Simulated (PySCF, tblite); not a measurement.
# Ladder of methods for the band gap of zinc-blende AlN (metastable phase)

Reference value: 5.34 eV (measured, temperature not stated, not corrected to a static lattice; as tabulated in Deguchi et al. (2016), arXiv:1512.06930).

```
level (code)           value (eV)  cell (Å³/atom)  difference (eV)
--------------------  -----------  --------------  ---------------
GFN1-xTB (tblite)            0.00           12.94            -5.34
PBE (PySCF)            3.36 ± 0.1           10.50            -1.98
PBE0 (PySCF)          5.38 ± 0.07           10.50            +0.04
Hartree–Fock (PySCF)  12.20 ± 0.2           10.50            +6.86
evGW@PBE (PySCF)       5.79 ± 0.3           10.50            +0.45
```

Leaving aside GFN1-xTB (doubt noted below): Once the reference is moved by up to 0.37 eV (a margin picked here for doubts on the reference and the settings, and for temperature and zero-point motion) and values within 0.03 eV count as equal, the nearest can be PBE0 (+0.04 eV) or evGW@PBE (+0.45 eV). Farthest off among them: Hartree–Fock (+6.86 eV). Within 1 eV: PBE0, evGW@PBE.

Semilocal Kohn–Sham gaps run low as a rule, and all computed gaps are for a static lattice, while measured ones hold electron–phonon shifts unless said otherwise. A gap of zero means that the bands touch or overlap; how far they overlap is not shown.  A ± on a computed value is a rough bar: the spread of its extrapolation, a floor set from checks against published values, or a statistical error. GFN1-xTB: the gap is read at the zone centre of a 250-atom supercell, and smaller supercells give zero too. GFN1-xTB: the method was fitted mainly to molecules. Values are at the measured cell; GFN1-xTB at the level's own equilibrium cell.

Differences are worked out from the printed values.
